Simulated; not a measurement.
System: rock-salt SnTe (cubic form, which distorts at low temperature). Method: LDA (plane waves, PAW).

Numerical settings: plane-wave cutoff 520 eV, 10×10×10 k mesh, Fermi–Dirac smearing 0.01 eV, scalar-relativistic PAW data made under PBE.

Pressure at four volumes; x = ln(V/30.299 Å³). One pressure is withheld.

```tsv
V (Å³/atom)	x	P (GPa)
28.481	-0.0619	3.60
30.299	0.0000	0.00
31.511	0.0392	-1.82
32.117	0.0583	?
```

Task: Pass a parabola P(x) through the three rows shown, estimate the bulk modulus and its pressure derivative near zero pressure, and predict the withheld pressure.

Result: Slopes between the rows: (0.00 − (3.60))/(0.0000 − (-0.0619)) = -58.16 and (-1.82 − (0.00))/(0.0392 − (0.0000)) = -46.43 GPa. Their difference over the span 0.1011 is c = 11.73/0.1011 = 116.0 GPa, so P(x) = 3.60 + (-58.16)(x − (-0.0619)) + 116.0 (x − (-0.0619))(x − (0.0000)). At the middle row B = −dP/dx = −[-58.16 + 116.0 × 0.0619] = 51.0 GPa, and B′ = dB/dP = 2c/B = 4.5. At x = 0.0583 the parabola gives -2.58 GPa; the run gives -2.58 GPa. The Birch–Murnaghan fit to the energies at all volumes has B0 = 50.6 GPa and B′ = 4.5.

Measured, for comparison: bulk modulus 37.8 GPa (temperature not stated, no zero-point or thermal correction; as tabulated in Toher et al. (2017), arXiv:1611.05714). Computed less measured: bulk modulus +34 % (against room or unstated temperature, where such soft solids are markedly softer).

Note: symmetry holds this phase in the static calculation, where it need not be a minimum; this level leaves the solid without a gap, although one is measured.

Spin–orbit coupling is not included.
